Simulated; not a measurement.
Co2Si in space group Pnma (No. 62; Co on 4c, Co on 4c, Si on 4c), the unnamed program at the PBEsol level (PAW), all energies at zero smearing, with the estimated change up to a 700 eV cutoff added, with one set of potentials and settings (totals compare only within such a set). Cell of 12 atoms (8 Co, 4 Si): -43236.406 eV.

```
element                                reference phase  E (eV/atom)
-------  ---------------------------------------------  -----------
Co       P6_3/mmc, 2 atoms in the cell, spin-polarised   -5093.0002
Si                          Fd-3m, 2 atoms in the cell    -621.4938
```

Formation energy per atom, worked out: (-43236.406 − 8×(-5093.0002) − 4×(-621.4938))/12 = -0.536 eV/atom (-52 kJ per mol of atoms), at 0 K, without zero-point energy or fitted corrections.

Measured, for comparison: ΔH_f (eV/atom) -0.39 [room temperature; 298 K; as given in Amanda Wang, Ryan Kingsbury, Matthew McDermott et al., Scientific Reports (2021), doi:10.1038/s41598-021-94550-5] against -0.54. The calculation is for a static lattice.

The PBEsol relaxation kept the symmetry of its start. The final state is ferromagnetic, the only order run, not a proven ground state. The references are the lowest solids computed at this level, not always the standard phases.

Potentials: the earlier of the program's two PAW sets. The files were generated under PBE; for other functionals the program regenerates the frozen cores, and for LDA and PBEsol the local potential too.
